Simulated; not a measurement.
System: rock-salt SrS. Method: PBEsol (plane waves, PAW).

Settings: plane-wave cutoff 520 eV, 10×10×10 k mesh, Fermi–Dirac smearing 0.01 eV, scalar-relativistic PAW data made under PBE.

Equation-of-state points:

```
V (Å³/atom)  E − E_lowest (meV/atom)
-----------  -----------------------
24.995                         17.77
25.527                          7.61
26.059                          1.84
26.591                          0.00
27.123                          1.70
27.655                          6.58
28.186                         14.32
```

What bulk modulus B0 and pressure derivative B′ does a third-order Birch–Murnaghan fit give?

V0 = 26.592 Å³/atom, B0 = 53.2 GPa, B′ = 4.3 (fit to the energies at full precision).

Measured, for comparison: equilibrium volume per atom 27.32 Å³/atom (temperature not stated, no zero-point or thermal correction; as tabulated in Roshan et al. (2021), arXiv:2110.13857). Computed (rounded) less measured: equilibrium volume per atom -2.7 %.

The computed numbers hold no vibrational or temperature effects.

The program is a quantum-chemistry and plane-wave code.
